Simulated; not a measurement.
### Question
MoS₂ in space group P6_3/mmc (No. 194; Mo on 2c, S on 4f) is relaxed with the unnamed program at the PBE level (PAW). What lattice parameters of the conventional cell result?

### Answer
a = 3.185 Å, c = 14.805 Å.

### Question
Give the free coordinates with the occupied sites.

### Answer
In one choice of origin and axes:

| atom | site | symmetry | x | y | z |
|---|---|---|---|---|---|
| Mo | 2c | -6m2 | 0.3333 | 0.6667 | 0.2500 |
| S | 4f | 3m. | 0.6667 | 0.3333 | 0.1445 |

### Question
Is it a metal or does it have a gap at this level?

### Answer
A gap of 1.45 eV, indirect.

Measured, for comparison: gap (eV) 1.23 [bulk 2H; room temperature; as given in Carlos M. O. Bastos, Rafael Besse, Juarez L. F. Da Silva et al., Physical Review Materials (2019), arXiv:1903.08112] against 1.45 (no spin–orbit coupling); a (Å) 3.160 [room temperature; 300 K; as given in arXiv:1605.07067] against 3.185; c (Å) 12.294 [room temperature; 300 K; as given in arXiv:1605.07067] against 14.805 (so far off that another phase or state, or a fault of the measured value, is possible). The calculation is for a static lattice.

Symmetry was held in the PBE relaxation. The run is not spin-polarised. The volume lies over 15 % above that of the usual cell of this phase: another minimum, or an error of the functional. A crystal of weakly bound layers computed without a dispersion correction: the cell and the soft elastic constants depend strongly on that. Scalar-relativistic: spin–orbit coupling is off unless named, which matters more the heavier the elements.

Potentials: the later of the program's two PAW sets.
